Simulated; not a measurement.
Cuprite Ag₂O was calculated with r²SCAN-D4 (plane waves, PAW).

Run with plane-wave cutoff 560 eV, 8×8×8 k mesh, Fermi–Dirac smearing 0.01 eV, no spin polarisation, scalar-relativistic PAW data made under PBE.

Computed points:

| V (Å³/atom) | E − E_lowest (meV/atom) | P (GPa) |
|---|---|---|
| 16.633 | 19.39 | 6.24 |
| 16.986 | 8.25 | 3.90 |
| 17.340 | 1.97 | 1.83 |
| 17.694 | 0.00 | 0.00 |
| 18.048 | 1.84 | -1.62 |
| 18.402 | 7.04 | -3.06 |
| 18.756 | 15.22 | -4.33 |

Task: Estimate the bulk modulus from the pressures at 17.340 and 18.048 Å³/atom, and compare it with a fit to all energies.

Result: B = −V dP/dV. Between V = 17.340 and 18.048 Å³/atom, dP/dV = (-1.62 − (1.83))/(18.048 − 17.340) = -4.87 GPa per Å³/atom; at the midpoint 17.694 Å³/atom this gives B ≈ 86.2 GPa. The third-order Birch–Murnaghan fit gives V0 = 17.694 Å³/atom, B0 = 86.1 GPa, B′ = 5.1, which lies within 1 % of that estimate.

Measured, for comparison: equilibrium volume per atom 17.81 Å³/atom (15 K, zero-point motion not removed; as tabulated in Gupta et al. (2014), arXiv:1311.4701). Computed (rounded) less measured: equilibrium volume per atom -0.7 %.

The computed numbers hold no vibrational or temperature effects.

The program is an electronic-structure code.
